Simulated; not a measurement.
ZnSe (zinc blende, F-43m), DFT-PBE with PAW potentials, all energies at zero smearing, with the estimated change up to a 700 eV cutoff added, with one set of potentials and settings (totals compare only within such a set). Cell of 2 atoms (1 Zn, 1 Se): -8789.553 eV.

```
element              reference phase  E (eV/atom)
-------  ---------------------------  -----------
Zn         C2/m, 3 atoms in the cell   -3319.0322
Se       P3_121, 3 atoms in the cell   -5469.0896
```

Formation energy per atom, worked out: (-8789.553 − 1×(-3319.0322) − 1×(-5469.0896))/2 = -0.715 eV/atom (-69 kJ per mol of atoms), at 0 K, without zero-point energy or fitted corrections.

Measured, for comparison: ΔH_f (eV/atom) -0.85 [room temperature; 298 K; as given in Yubo Zhang, Daniil A. Kitchaev, Julia Yang et al., npj Computational Materials (2018), doi:10.1038/s41524-018-0065-z] against -0.72. The calculation is for a static lattice.

The PBE relaxation kept the symmetry of its start. The references are the lowest solids computed at this level, not always the standard phases.

Potentials: the earlier of the program's two PAW sets.
